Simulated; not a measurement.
Q: SnS in space group Pnma (No. 62; Sn on 4c, S on 4c) is relaxed with the unnamed program at the r²SCAN level (PAW). What lattice parameters of the conventional cell result?

A: a = 11.345 Å, b = 3.956 Å, c = 4.554 Å.

Q: Give the free coordinates with the occupied sites.

A: In one choice of origin and axes:

```
atom  site  symmetry       x       y       z
----  ----  --------  ------  ------  ------
Sn      4c       .m.  0.1209  0.2500  0.1356
S       4c       .m.  0.3480  0.2500  0.0123
```

Q: Is it a metal or does it have a gap at this level?

A: A gap of 1.17 eV, indirect.

Measured, for comparison: gap (eV) 1.08 [compiled measured gap; temperature not stated; as given in Manish Kothakonda, Aaron D. Kaplan, Eric B. Isaacs et al., ACS Materials Au (2022), arXiv:2208.02841] against 1.17 (no spin–orbit coupling). The calculation is for a static lattice.

The r²SCAN relaxation kept the symmetry of its start. A crystal of weakly bound layers computed without a dispersion correction: the cell and the soft elastic constants depend strongly on that. Scalar-relativistic: spin–orbit coupling is off unless named, which matters more the heavier the elements.

Potentials: the earlier of the program's two PAW sets. The files were generated under PBE; for other functionals the program regenerates the frozen cores, and for LDA and PBEsol the local potential too.
